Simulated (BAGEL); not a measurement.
# H2CO (formaldehyde) at CASPT2(12,10)/6-31G(d) (density fitting with qzvpp-jkfit, spherical functions)

What is the energy change on altering one bond length of H2CO (formaldehyde) at CASPT2(12,10)/6-31G* (density fitting with qzvpp-jkfit, spherical functions)? 

Program for the calculation: BAGEL 1.2.2.

15 further runs of the same task are left out: 15 set aside as unsound or not needed.

**Experimental background.**

Formaldehyde is a planar molecule in its electronic ground state, X̃ ¹A₁. The ground-state rotational constants from earlier work, based on microwave frequencies and combination differences, are A″ = 281970.572 ± 0.024 MHz, B″ = 38836.0455 ± 0.0013 MHz and C″ = 34002.2034 ± 0.0012 MHz, as quoted in [1]. A fit to the Doppler-limited ultraviolet 2₀¹4₀³ band of the vapour at 293 K and 50 Pa gives 281970.85 ± 0.27, 38836.53 ± 0.27 and 34002.67 ± 0.16 MHz [1]. The two sets differ by less than 0.5 MHz, though for C″ this is about three times the fit uncertainty; the earlier set is the more precise. All these constants include zero-point motion. Those of the equilibrium structure are higher, by roughly 1 % for A and less for B and C.

The near-ultraviolet absorption leads to the Ã ¹A₂ state, which is pyramidal at equilibrium. Laser absorption at 293 K places the origin of the 2₀¹4₀³ band at 30340.08 cm⁻¹ and that of the 2₀²4₀¹ band at 919120592 ± 48 MHz, where the uncertainty is that of the fit only and the absolute accuracy is about 600 MHz [1]. Both upper levels carry quanta of C=O stretching and out-of-plane bending, so neither origin is a vertical or a 0–0 excitation energy. The upper-state constants A′, B′ and C′ are 246402.8 ± 4.0, 33158.0 ± 1.9 and 30268.8 ± 2.3 MHz for the level 2¹4³, and 259111.6 ± 4.3, 32952.3 ± 3.3 and 29764.4 ± 3.9 MHz for 2²4¹ [1]. Data at the high-wavenumber end were excluded from the 2₀¹4₀³ fit because line positions there were strongly perturbed [1].

Dual-comb spectroscopy of the vapour, at a resolution of 50 GHz, identified individual rovibronic transitions at 873.8, 874.6 and 875.4 THz (each ± 0.1 THz) in the 4₀³ band, and at 884.5 ± 0.2, 885.3 ± 0.2 and 886.2 ± 0.1 THz in the 2₀¹4₀¹ band [2]. These are not band maxima.

Photoionization of the gas, made by pyrolysis of paraformaldehyde, gives an appearance energy of 10.88 ± 0.04 eV for H₂CO⁺, from a linear extrapolation at threshold [3]. The source finds it in excellent agreement with the literature ionization energy [3].

The vibrational frequencies come from molecules in cold solids. In an argon matrix at 11 K, formaldehyde from irradiated methanol ice has its C=O stretch at 1742.1 cm⁻¹ and its CH₂ scissoring mode at 1499.1 cm⁻¹ [5]. Formaldehyde ice at 15 K absorbs near 1727 cm⁻¹ and at 1499 and 1253 cm⁻¹ [4]; the last band is probably the CH₂ rock. Formaldehyde formed from OCS and hydrogen atoms on amorphous water ice at 10 K has bands at 1720 and 1500 cm⁻¹ [6]. The C=O stretch is thus 15 to 22 cm⁻¹ lower in the ices than in argon, presumably through stronger intermolecular interactions, while the scissoring mode hardly moves. For the C=O stretch, the argon value is the closest of these to the free molecule. Harmonic frequencies for both modes lie higher than the observed fundamentals, by roughly 30 cm⁻¹, because of anharmonicity.

Sources

[1] "Spectroscopy of formaldehyde in the 30140-30790cm^-1 range" (2008, arXiv:0804.0207)
[2] "Broadband near-ultraviolet dual comb spectroscopy" (2023, arXiv:2312.07038)
[3] "Experimental Characterization of the Isomer-Selective Generation of the Astrochemically Relevant Hydroxymethylene Radical Cation (HCOH•+/DCOH•+)" (2024, doi:10.1021/acs.jpclett.4c02374)
[4] "H-atom addition and abstraction reactions in mixed CO, H2CO and CH3OH ices: an extended view on complex organic molecule formation" (2016, arXiv:1606.01049)
[5] "VIZSLA -- Versatile Ice Zigzag Sublimation Setup for Laboratory Astrochemistry" (2021, arXiv:2107.00445)
[6] "Successive H-atom addition to solid OCS on compact amorphous solid water" (2021, arXiv:2109.02296)

This is context; the session makes no direct comparison.

## Step 1: Starting point

H2CO has 4 atoms, charge 0, and is taken as a singlet. SMILES: `C=O`. Geometry: relaxed at PBE0-D4/def2-TZVP.

Bond lengths: C1–O2 1.195 Å, C1–H3 1.109 Å, C1–H4 1.109 Å. Angles: O2–C1–H3 122.0°, O2–C1–H4 122.0°, H3–C1–H4 116.0°.

## Step 2: The energy at CASPT2(12,10)/6-31G(d) (density fitting with qzvpp-jkfit, spherical functions)

Input file input.json:

```json
{ "bagel" : [

{
  "title" : "molecule",
  "basis" : "6-31gs.json",
  "df_basis" : "qzvpp-jkfit",
  "angstrom" : true,
  "geometry" : [
    { "atom" : "C", "xyz" : [      -0.002800,      -0.002200,      -0.003300 ] },
    { "atom" : "O", "xyz" : [       0.692000,       0.544400,       0.801300 ] },
    { "atom" : "H", "xyz" : [      -0.544800,       0.559700,      -0.790500 ] },
    { "atom" : "H", "xyz" : [      -0.144300,      -1.101900,      -0.007500 ] }
  ]
},

{ "title" : "hf" },

{ "title" : "casscf", "nstate" : 1, "nact" : 10, "nclosed" : 2, "maxiter" : 200, "natocc" : true },

{ "title" : "print", "file" : "orbitals.molden", "orbitals" : true },

{ "title" : "smith", "method" : "caspt2", "ms" : true, "xms" : true, "sssr" : true, "shift" : 0.0, "ncore" : 2 }

]}
```

The basis set 6-31G* is read from a file made from the Basis Set Exchange's data (not shown).

The run is started by

```
$ BAGEL_NUM_THREADS=1 BAGEL input.json > input.out
```

Output:

```text
* using 1 threads per process

  ===============================================================
  ===============================================================

  *** Geometry ***

  { "atom" : "C", "xyz" : [     -0.005291,     -0.004157,     -0.006236 ] },
  { "atom" : "O", "xyz" : [      1.307690,      1.028767,      1.514238 ] },
  { "atom" : "H", "xyz" : [     -1.029523,      1.057680,     -1.493829 ] },
  { "atom" : "H", "xyz" : [     -0.272687,     -2.082289,     -0.014173 ] },

  Number of auxiliary basis functions:      188

  Since a DF basis is specified, we compute 2- and 3-index integrals:
    o Being stored without compression. Storage requirement is 0.002 GB

  Number of basis functions:       32
  Number of electrons      :       16

    * METHOD: MOLECULE                             0.04

  *** RHF ***

  === Nuclear Repulsion ===
    31.4580731864

      * DIIS with orbital gradients will be used.

  === RHF iteration (6-31gs.json) ===
      0       -113.71547585          0.04462230           0.00
      1       -113.77531235          0.03661213           0.00
      2       -113.86356440          0.00305403           0.00
      3       -113.86475437          0.00089423           0.00
      4       -113.86489317          0.00041584           0.00
      5       -113.86494182          0.00010430           0.00
      6       -113.86494366          0.00001691           0.00
      7       -113.86494369          0.00000299           0.00
      8       -113.86494369          0.00000066           0.00
      9       -113.86494369          0.00000030           0.00
     10       -113.86494369          0.00000003           0.00
     11       -113.86494369          0.00000001           0.00
    * SCF iteration converged.

    * Permanent dipole moment:
           (    0.618073,     0.486188,     0.715743) a.u.

    * METHOD: HF                                   0.07

  ---------------------------
      CASSCF calculation
  ---------------------------

    * nstate   :      1
    * nclosed  :      2
    * nact     :     10
    * nvirt    :     20
  === CASSCF iteration (6-31gs.json) ===

    * Using the second-order algorithm

      0  0      -113.91342667     9.62e-03      1.32

      1  0      -113.96798336     4.93e-03      1.53

      2  0      -113.99345479     2.07e-03      1.34

      3  0      -113.99719767     8.24e-04      0.74

      4  0      -113.99765861     4.26e-04      1.72

      5  0      -113.99779575     2.47e-04      1.53

      6  0      -113.99785376     1.55e-04      1.16

      7  0      -113.99788095     1.02e-04      1.01

      8  0      -113.99789408     6.92e-05      0.93

      9  0      -113.99790048     4.75e-05      0.98

     10  0      -113.99790360     3.28e-05      0.95

     11  0      -113.99790513     2.28e-05      0.99

     12  0      -113.99790587     1.58e-05      0.82

     13  0      -113.99790623     1.10e-05      0.78

     14  0      -113.99790641     7.67e-06      1.18

     15  0      -113.99790650     5.35e-06      1.14

     16  0      -113.99790654     3.74e-06      1.07

     17  0      -113.99790656     2.63e-06      1.10

     18  0      -113.99790657     1.86e-06      1.47

     19  0      -113.99790657     1.35e-06      1.48

     20  0      -113.99790658     1.02e-06      1.48

     21  0      -113.99790658     8.16e-07      1.20

     22  0      -113.99790658     7.11e-07      0.99

     23  0      -113.99790658     6.69e-07      1.41

     24  0      -113.99790658     6.64e-07      1.38

     25  0      -113.99790658     6.80e-07      1.24

     26  0      -113.99790658     7.07e-07      1.46

     27  0      -113.99790658     7.41e-07      1.30

     28  0      -113.99790658     7.78e-07      1.32

     29  0      -113.99790658     8.19e-07      1.21

     30  0      -113.99790659     8.62e-07      1.38

     31  0      -113.99790659     9.08e-07      1.55

     32  0      -113.99790659     9.56e-07      1.34

     33  0      -113.99790659     1.01e-06      1.19

     34  0      -113.99790659     1.06e-06      1.46

     35  0      -113.99790659     1.12e-06      1.46

     36  0      -113.99790660     1.18e-06      1.43

     37  0      -113.99790660     1.24e-06      0.94

     38  0      -113.99790660     1.30e-06      1.54

     39  0      -113.99790660     1.37e-06      1.62

     40  0      -113.99790661     1.45e-06      1.19

     41  0      -113.99790661     1.52e-06      1.04

     42  0      -113.99790662     1.61e-06      1.03

     43  0      -113.99790662     1.69e-06      1.03

     44  0      -113.99790662     1.78e-06      1.00

     45  0      -113.99790663     1.88e-06      1.00

     46  0      -113.99790664     1.98e-06      0.91

     47  0      -113.99790664     2.08e-06      1.02

     48  0      -113.99790665     2.19e-06      1.19

     49  0      -113.99790666     2.31e-06      1.20

     50  0      -113.99790667     2.43e-06      1.05

     51  0      -113.99790668     2.56e-06      1.42

     52  0      -113.99790669     2.70e-06      1.49

     53  0      -113.99790670     2.84e-06      1.50

     54  0      -113.99790672     2.99e-06      1.45

     55  0      -113.99790673     3.15e-06      0.84

     56  0      -113.99790675     3.32e-06      1.09

     57  0      -113.99790677     3.50e-06      1.35

     58  0      -113.99790679     3.69e-06      1.44

     59  0      -113.99790681     3.88e-06      1.05

     60  0      -113.99790684     4.09e-06      1.22

     61  0      -113.99790687     4.31e-06      1.12

     62  0      -113.99790690     4.54e-06      0.95

     63  0      -113.99790694     4.79e-06      0.96

     64  0      -113.99790698     5.04e-06      0.93

     65  0      -113.99790702     5.32e-06      0.77

     66  0      -113.99790707     5.60e-06      1.14

     67  0      -113.99790712     5.91e-06      1.09

     68  0      -113.99790719     6.23e-06      1.03

     69  0      -113.99790725     6.56e-06      0.96

     70  0      -113.99790733     6.92e-06      1.36

     71  0      -113.99790741     7.30e-06      1.45

     72  0      -113.99790750     7.70e-06      1.48

     73  0      -113.99790761     8.12e-06      1.46

     74  0      -113.99790772     8.56e-06      0.88

     75  0      -113.99790785     9.04e-06      1.62

     76  0      -113.99790799     9.54e-06      1.53

     77  0      -113.99790815     1.01e-05      1.20

     78  0      -113.99790833     1.06e-05      1.32

     79  0      -113.99790853     1.12e-05      1.34

     80  0      -113.99790875     1.19e-05      1.34

     81  0      -113.99790900     1.25e-05      1.34

     82  0      -113.99790927     1.33e-05      1.07

     83  0      -113.99790958     1.40e-05      1.22

     84  0      -113.99790993     1.48e-05      1.10

     85  0      -113.99791032     1.57e-05      1.10

     86  0      -113.99791076     1.67e-05      1.03

     87  0      -113.99791126     1.77e-05      1.28

     88  0      -113.99791181     1.87e-05      1.02

     89  0      -113.99791244     1.99e-05      1.02

     90  0      -113.99791315     2.12e-05      1.02

     91  0      -113.99791396     2.25e-05      1.01

     92  0      -113.99791488     2.40e-05      0.90

     93  0      -113.99791592     2.56e-05      1.22

     94  0      -113.99791712     2.73e-05      1.13

     95  0      -113.99791849     2.92e-05      1.14

     96  0      -113.99792007     3.13e-05      0.98

     97  0      -113.99792190     3.35e-05      1.32

     98  0      -113.99792402     3.60e-05      1.49

     99  0      -113.99792649     3.88e-05      1.51

    100  0      -113.99792938     4.19e-05      1.52

    101  0      -113.99793280     4.54e-05      0.86

    102  0      -113.99793685     4.92e-05      1.56

    103  0      -113.99794168     5.35e-05      1.64

    104  0      -113.99794749     5.84e-05      1.26

    105  0      -113.99795452     6.39e-05      1.34

    106  0      -113.99796310     7.01e-05      1.58

    107  0      -113.99797365     7.71e-05      1.58

    108  0      -113.99798670     8.49e-05      1.46

    109  0      -113.99800296     9.37e-05      1.15

    110  0      -113.99802332     1.03e-04      1.55

    111  0      -113.99804887     1.14e-04      1.44

    112  0      -113.99808087     1.25e-04      1.10

    113  0      -113.99812064     1.36e-04      1.35

    114  0      -113.99816926     1.46e-04      1.07

    115  0      -113.99822702     1.54e-04      1.07

    116  0      -113.99829273     1.59e-04      1.06

    117  0      -113.99836308     1.59e-04      1.02

    118  0      -113.99843271     1.53e-04      0.86

    119  0      -113.99849548     1.41e-04      1.52

    120  0      -113.99854656     1.25e-04      1.53

    121  0      -113.99858408     1.06e-04      1.16

    122  0      -113.99860914     8.71e-05      1.47

    123  0      -113.99862460     6.91e-05      1.56

    124  0      -113.99863355     5.34e-05      1.57

    125  0      -113.99863852     4.06e-05      1.38

    126  0      -113.99864121     3.06e-05      1.36

    127  0      -113.99864264     2.31e-05      1.67

    128  0      -113.99864341     1.75e-05      1.42

    129  0      -113.99864382     1.33e-05      1.23

    130  0      -113.99864405     1.03e-05      1.09

    131  0      -113.99864417     7.97e-06      1.09

    132  0      -113.99864425     6.22e-06      1.07

    133  0      -113.99864429     4.88e-06      1.06

    134  0      -113.99864431     3.85e-06      0.96

    135  0      -113.99864433     3.04e-06      0.97

    136  0      -113.99864434     2.40e-06      1.69

    137  0      -113.99864434     1.90e-06      1.52

    138  0      -113.99864434     1.50e-06      1.23

    139  0      -113.99864435     1.19e-06      1.43

    140  0      -113.99864435     9.42e-07      1.55

    141  0      -113.99864435     7.45e-07      1.53

    142  0      -113.99864435     5.89e-07      1.15

    143  0      -113.99864435     4.66e-07      1.32

    144  0      -113.99864435     3.68e-07      1.19

    145  0      -113.99864435     2.91e-07      1.16

    146  0      -113.99864435     2.30e-07      1.23

    147  0      -113.99864435     1.81e-07      1.58

    148  0      -113.99864435     1.43e-07      1.57

    149  0      -113.99864435     1.13e-07      1.27

    150  0      -113.99864435     8.93e-08      0.95

    151  0      -113.99864435     7.05e-08      0.92

    152  0      -113.99864435     5.56e-08      1.23

    153  0      -113.99864435     4.39e-08      1.21

    154  0      -113.99864435     3.46e-08      1.10

    155  0      -113.99864435     2.73e-08      1.48

    156  0      -113.99864435     2.15e-08      1.57

    157  0      -113.99864435     1.70e-08      1.55

    158  0      -113.99864435     1.34e-08      1.53

    159  0      -113.99864435     1.06e-08      1.28

    160  0      -113.99864435     8.35e-09      1.68

    * Second-order optimization converged. *

     guess   0:   closed 111111....           open ..........

  === FCI iteration ===

      0  0      -113.86183592     2.80e-03      0.08
      1  0      -113.98291683     1.05e-03      0.08
      2  0      -113.99692223     3.64e-04      0.08
      3  0      -113.99838620     1.37e-04      0.08
      4  0      -113.99862110     4.32e-05      0.08
      5  0      -113.99864197     1.38e-05      0.08
      6  0      -113.99864407     4.89e-06      0.09
      7  0      -113.99864431     1.91e-06      0.08
      8  0      -113.99864434     7.46e-07      0.09
      9  0      -113.99864435     2.79e-07      0.08
     10  0      -113.99864435     1.03e-07      0.08
     11  0      -113.99864435     3.94e-08      0.08
     12  0      -113.99864435     1.53e-08      0.08
     13  0      -113.99864435     5.03e-09      0.08
     14  0      -113.99864435     1.70e-09      0.08
     15  0      -113.99864435     5.78e-10      0.07
     16  0      -113.99864435     2.01e-10      0.07
     17  0 *    -113.99864435     6.51e-11      0.05

     * ci vector, state   0, <S^2> = -0.0000
       222222....    -0.9690634888
       22222.2...     0.1388264723
       2222.2.2..     0.0506593921

    * METHOD: CASSCF                             202.45

    * METHOD: PRINT                                0.00

  === SMITH program ===

    * freezing 2 orbitals

    * Approximate memory requirement for SMITH calulation per MPI process:
      o Storage requirement for T-amplitude, lambda, and residual is 0.00 GB
      o Storage requirement for MO integrals is 0.00 GB
    * Calculating and saving rdm4f

    * Zeroth order energy : state  0       -9.0896028282

    * CASPT2 iteration is performed using redundant basis

      ---- iteration ----

        0    -0.16462543     0.01246031      0.22
        1    -0.16639669     0.00148088      0.23
        2    -0.16643704     0.00020923      0.23
        3    -0.16643784     0.00003437      0.22
        4    -0.16643787     0.00000507      0.23
        5    -0.16643787     0.00000101      0.23
        6    -0.16643787     0.00000014      0.22

      -------------------

    * CASPT2 energy : state  0     -114.1650822180
        reference weight              0.9579467941

    * METHOD: SMITH                               14.19

  ===============================================================
```

Run time: 3.6 min. Hardware: 1 thread of Intel Xeon 6975P-C (Granite Rapids), shared host; peak memory 5.1 GiB.

(Part 1 of 2 ends here.)
